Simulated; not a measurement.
**AlH+ (doublet): one geometry, many settings at distance Al1–H2 = 1.424 Å**

What do other methods and options give for AlH+ (doublet) at this geometry, and how long do they take?

Computed with an electronic-structure code, Gaussian basis. Level: the settings change from run to run.

27 further runs of the same task are left out: 4 for a known fault of the program, 17 that didn't finish, 6 set aside as unsound or not needed.

### 1 What is computed

The geometry derives from a PBE0/def2-TZVP stationary point (not a proven minimum). One bond is set to the value named and the two fragments are kept rigid.

2 atoms, charge 1, spin multiplicity 2.

Atoms are counted from 1 here; the program's logs count them from 0.

Bond lengths: Al1–H2 1.424 Å.

### 2 BCCD on ROHF/def2-mTZVP

in.yaml

```yaml
crystal:
  periodic: [false, false, false]
  atoms:
    - {symbol: Al, position_ang: [0.000000, 0.000000, 0.000000]}
    - {symbol: H, position_ang: [0.000000, 0.000000, 1.424000]}
basis:
  gaussian: {orbitals: def2-mTZVP}
total_charge: 1
magnetization: {spin_polarized: false, initial_magnetization: 1}
correlation: {method: bccd, electrons: all, diis_vectors: 2}
```

Started as:

```
$ dft run in.yaml --threads 1 --pin off --events-out ev --progress --plain --max-ram 2393MiB
```

Standard output:

```text
Functional definition: HF
  name "HF"
  cite "Fock, Z. Phys. 61, 126 (1930) doi:10.1007/BF01340294"
  parent pbe
  exchange = exact_x
  correlation = 0
229 factors; integrals over basis functions are off by at most 6.5e-4 eV
mean field evaluation 1: about -6589.5430 eV, gradient 6.3e0 eV
mean field evaluation 2: about -6589.5431 eV, gradient 6.3e0 eV
mean field evaluation 4: about -6589.9682 eV, gradient 9.4e-1 eV
mean field evaluation 8: about -6589.9960 eV, gradient 3.2e-3 eV
mean field evaluation 16: about -6589.9960 eV, gradient 5.9e-6 eV
mean field -6589.99603703 eV, -242.1778875013 hartree, gradient 5.9e-6 eV, S^2 0.750000; 0 other end points of the search recorded, 0 dependent functions left out
reference -6589.99603703 eV, -242.1778875013 hartree; 7, 6 occupied and 18, 19 virtual orbitals, 229 factors
second order -2.54310767 eV of doubles, -0.02566003 eV of singles
cycle   1  -2.76179814 eV  change   -1.9e-1 eV  update   4.6e-2
cycle   2  -2.89539210 eV  change   -1.3e-1 eV  update   2.7e-2
cycle   3  -2.90536767 eV  change   -1.0e-2 eV  update   1.4e-2
cycle   4  -2.91071509 eV  change   -5.3e-3 eV  update   5.5e-3
cycle   5  -2.90672689 eV  change    4.0e-3 eV  update   1.5e-3
cycle   6  -2.90728813 eV  change   -5.6e-4 eV  update   4.9e-4
cycle   7  -2.90671020 eV  change    5.8e-4 eV  update   2.0e-4
cycle   8  -2.90670042 eV  change    9.8e-6 eV  update   9.3e-5
cycle   9  -2.90655343 eV  change    1.5e-4 eV  update   5.4e-5
cycle  10  -2.90656009 eV  change   -6.7e-6 eV  update   2.5e-5
cycle  11  -2.90654175 eV  change    1.8e-5 eV  update   1.0e-5
cycle  12  -2.90655053 eV  change   -8.8e-6 eV  update   4.1e-6
Total energy: -6592.90258757 eV, -242.2847012632 hartree
```

It took 0.33 s on 1 thread of Arm Neoverse V2, shared host.

From the report: correlation -2.9066 eV; largest double amplitude 0.06.

### 3 CCSD on UHF/6-31G

in.yaml

```yaml
crystal:
  periodic: [false, false, false]
  atoms:
    - {symbol: Al, position_ang: [0.000000, 0.000000, 0.000000]}
    - {symbol: H, position_ang: [0.000000, 0.000000, 1.424000]}
basis:
  gaussian: {orbitals: 6-31G}
total_charge: 1
magnetization: {spin_polarized: true, initial_magnetization: 1}
correlation: {method: ccsd, electrons: valence}
accuracy: high
```

Launched as before.

Standard output:

```text
Functional definition: HF
  name "HF"
  cite "Fock, Z. Phys. 61, 126 (1930) doi:10.1007/BF01340294"
  parent pbe
  exchange = exact_x
  correlation = 0
291 factors; integrals over basis functions are off by at most 2.7e-9 eV
mean field evaluation 1: about -6588.8169 eV, gradient 5.5e0 eV
mean field evaluation 2: about -6588.8181 eV, gradient 5.5e0 eV
mean field evaluation 4: about -6589.3138 eV, gradient 4.6e-1 eV
mean field evaluation 8: about -6589.3200 eV, gradient 2.5e-3 eV
mean field evaluation 16: about -6589.3175 eV, gradient 1.7e-1 eV
mean field evaluation 32: about -6585.6933 eV, gradient 1.2e0 eV
mean field -6589.31999442 eV, -242.1530433936 hartree, gradient 1.8e-8 eV, S^2 0.761714; 1 other end points of the search recorded, 0 dependent functions left out
determinant -6589.31999442 eV, -242.1530433936 hartree, with singles and doubles -6590.03787547 eV, -242.1794250352 hartree
determinant -6585.83333275 eV, -242.0249109403 hartree, with singles and doubles -6586.55958925 eV, -242.0516003745 hartree
5 core orbitals not correlated: weight in the atoms' cores, before any rotation towards them, 1.000 or more for the frozen orbitals, at most 0.000 for the correlated occupied ones
reference -6589.31999442 eV, -242.1530433936 hartree; 2, 1 occupied and 8, 9 virtual orbitals, 291 factors
second order -0.44687558 eV of doubles, -0.00000000 eV of singles
cycle   1  -0.71826971 eV  change   -1.4e-2 eV  update   1.1e-2
cycle   2  -0.72186120 eV  change   -3.6e-3 eV  update   4.6e-3
cycle   3  -0.72381467 eV  change   -2.0e-3 eV  update   1.0e-3
cycle   4  -0.72466698 eV  change   -8.5e-4 eV  update   4.0e-4
cycle   5  -0.72488224 eV  change   -2.2e-4 eV  update   1.4e-4
cycle   6  -0.72491724 eV  change   -3.5e-5 eV  update   5.1e-5
cycle   7  -0.72493003 eV  change   -1.3e-5 eV  update   1.1e-5
cycle   8  -0.72493379 eV  change   -3.8e-6 eV  update   2.6e-6
cycle   9  -0.72493452 eV  change   -7.3e-7 eV  update   6.5e-7
cycle  10  -0.72493462 eV  change   -1.0e-7 eV  update   1.0e-7
cycle  11  -0.72493465 eV  change   -2.5e-8 eV  update   2.1e-8
cycle  12  -0.72493459 eV  change    5.9e-8 eV  update   2.9e-8
cycle  13  -0.72493458 eV  change    7.5e-9 eV  update   1.0e-8
cycle  14  -0.72493458 eV  change    1.7e-9 eV  update   1.8e-9
cycle  15  -0.72493458 eV  change  -1.9e-11 eV  update  3.6e-10
Total energy: -6590.04492900 eV, -242.1796842479 hartree
```

It took 0.21 s on 1 thread of Arm Neoverse V2, shared host.

From the report: ⟨S²⟩ of the determinant 0.762 (pure doublet: 0.75); correlation -0.7249 eV; T1 0.022; largest double amplitude 0.06.

### 4 FCI/def2-SVP

in.yaml

```yaml
crystal:
  periodic: [false, false, false]
  atoms:
    - {symbol: Al, position_ang: [0.000000, 0.000000, 0.000000]}
    - {symbol: H, position_ang: [0.000000, 0.000000, 1.424000]}
basis:
  gaussian: {orbitals: def2-SVP}
total_charge: 1
magnetization: {spin_polarized: false, initial_magnetization: 1}
hamiltonian: {pseudopotentials: {relativity: none}}
correlation: {method: fci, electrons: outside_noble_gas}
```

The command is unchanged.

Standard output:

```text
Functional definition: HF
  name "HF"
  cite "Fock, Z. Phys. 61, 126 (1930) doi:10.1007/BF01340294"
  parent pbe
  exchange = exact_x
  correlation = 0
336 factors; integrals over basis functions are off by at most 1.3e-7 eV
mean field evaluation 1: about -6587.3729 eV, gradient 5.3e0 eV
mean field evaluation 2: about -6587.3747 eV, gradient 5.4e0 eV
mean field evaluation 4: about -6587.7704 eV, gradient 8.4e-1 eV
mean field evaluation 8: about -6587.7941 eV, gradient 1.2e-5 eV
mean field -6587.79414148 eV, -242.0969693323 hartree, gradient 1.1e-6 eV, S^2 0.750000; 0 other end points of the search recorded, 0 dependent functions left out
mean field evaluation 16: about -6587.8418 eV, gradient 6.4e-1 eV
5 core orbitals not correlated: weight in the atoms' cores, before any rotation towards them, 1.000 or more for the frozen orbitals, at most 0.000 for the correlated occupied ones
reference -6587.79414148 eV, -242.0969693323 hartree; 2, 1 occupied and 16, 17 virtual orbitals, 336 factors
state -6588.93763891 eV, -242.1389920876 hartree
Total energy: -6588.93763891 eV, -242.1389920876 hartree
```

It took 0.27 s on 1 thread of Arm Neoverse V2, shared host.

From the report: 777 determinants, symmetry A1.

### 5 CCSD(T) on UHF/x2c-TZVPPall

in.yaml

```yaml
crystal:
  periodic: [false, false, false]
  atoms:
    - {symbol: Al, position_ang: [0.000000, 0.000000, 0.000000]}
    - {symbol: H, position_ang: [0.000000, 0.000000, 1.424000]}
basis:
  gaussian: {orbitals: x2c-TZVPPall}
total_charge: 1
magnetization: {spin_polarized: true, initial_magnetization: 1}
correlation: {method: ccsd_t, electrons: valence, diis_vectors: 4}
output: {forces: true}
```

Launched as before.

Standard output:

```text
Functional definition: HF
  name "HF"
  cite "Fock, Z. Phys. 61, 126 (1930) doi:10.1007/BF01340294"
  parent pbe
  exchange = exact_x
  correlation = 0
320 factors; integrals over basis functions are off by at most 1.2e-3 eV
mean field evaluation 1: about -6601.4611 eV, gradient 7.6e0 eV
mean field evaluation 2: about -6601.4622 eV, gradient 7.6e0 eV
mean field evaluation 4: about -6602.0017 eV, gradient 9.0e-1 eV
mean field evaluation 8: about -6602.0233 eV, gradient 4.1e-3 eV
mean field evaluation 16: about -6602.0233 eV, gradient 4.8e-6 eV
mean field -6602.02330450 eV, -242.6198814281 hartree, gradient 4.8e-6 eV, S^2 0.762472; 0 other end points of the search recorded, 0 dependent functions left out
5 core orbitals not correlated: weight in the atoms' cores, before any rotation towards them, 1.000 or more for the frozen orbitals, at most 0.000 for the correlated occupied ones
reference -6602.02330450 eV, -242.6198814281 hartree; 2, 1 occupied and 49, 50 virtual orbitals, 320 factors
second order -0.90937567 eV of doubles, -0.00000000 eV of singles
cycle   1  -1.09549281 eV  change   -1.9e-1 eV  update   3.9e-2
cycle   2  -1.19848014 eV  change   -1.0e-1 eV  update   1.9e-2
cycle   3  -1.20539342 eV  change   -6.9e-3 eV  update   6.5e-3
cycle   4  -1.20707115 eV  change   -1.7e-3 eV  update   2.3e-3
cycle   5  -1.20713438 eV  change   -6.3e-5 eV  update   8.3e-4
cycle   6  -1.20728160 eV  change   -1.5e-4 eV  update   2.3e-4
cycle   7  -1.20728900 eV  change   -7.4e-6 eV  update   6.7e-5
cycle   8  -1.20726528 eV  change    2.4e-5 eV  update   1.8e-5
cycle   9  -1.20724707 eV  change    1.8e-5 eV  update   6.4e-6
cycle  10  -1.20724261 eV  change    4.5e-6 eV  update   2.4e-6
cycle  11  -1.20724118 eV  change    1.4e-6 eV  update   1.3e-6
perturbative correction -0.01447160 eV, -0.0005318214 hartree
the calculation of the forces begins
Total energy: -6603.24501727 eV, -242.6647785444 hartree
Relativity: scalar
Atom 0 at     0.000000     0.000000     0.000000 Å, force     0.000000     0.000000    -3.018678 eV/Å
Atom 1 at     0.000000     0.000000     1.424000 Å, force    -0.000000     0.000000     3.018678 eV/Å
Dipole moment:    -0.000000    -0.000000    -0.153887 e Å
```

Run time: 1.4 s. Hardware: 1 thread of Arm Neoverse V2, shared host.

From the report: ⟨S²⟩ of the determinant 0.762 (pure doublet: 0.75); correlation -1.2217 eV; T1 0.017; largest double amplitude 0.05.

### 6 CASCI(1,8)/aug-cc-pVDZ

in.yaml

```yaml
crystal:
  periodic: [false, false, false]
  atoms:
    - {symbol: Al, position_ang: [0.000000, 0.000000, 0.000000]}
    - {symbol: H, position_ang: [0.000000, 0.000000, 1.424000]}
basis:
  gaussian: {orbitals: aug-cc-pVDZ}
total_charge: 1
magnetization: {spin_polarized: false, initial_magnetization: 1}
correlation: {active_space: {window: {electrons: 1, orbitals: 8}, fixed_orbitals: true}}
```

The command is unchanged.

Standard output:

```text
Functional definition: HF
  name "HF"
  cite "Fock, Z. Phys. 61, 126 (1930) doi:10.1007/BF01340294"
  parent pbe
  exchange = exact_x
  correlation = 0
356 factors; integrals over basis functions are off by at most 7.8e-4 eV
mean field evaluation 1: about -6589.5478 eV, gradient 5.2e0 eV
mean field evaluation 2: about -6589.5476 eV, gradient 5.2e0 eV
mean field evaluation 4: about -6589.9749 eV, gradient 9.3e-1 eV
mean field evaluation 8: about -6590.0053 eV, gradient 1.8e-3 eV
mean field -6590.00532038 eV, -242.1782286578 hartree, gradient 1.3e-6 eV, S^2 0.750000; 0 other end points of the search recorded, 0 dependent functions left out
reference -6590.00532038 eV, -242.1782286578 hartree; 7, 6 occupied and 29, 30 virtual orbitals, 356 factors
state -6590.00532038 eV, -242.1782286578 hartree
Total energy: -6590.00532038 eV, -242.1782286578 hartree
```

It took 0.15 s on 1 thread of Arm Neoverse V2, shared host.

From the report: 4 determinants; active occupations 1.00, 0.00, 0.00, 0.00, 0.00, 0.00, 0.00, 0.00. 

(Part 1 of 2 ends here.)
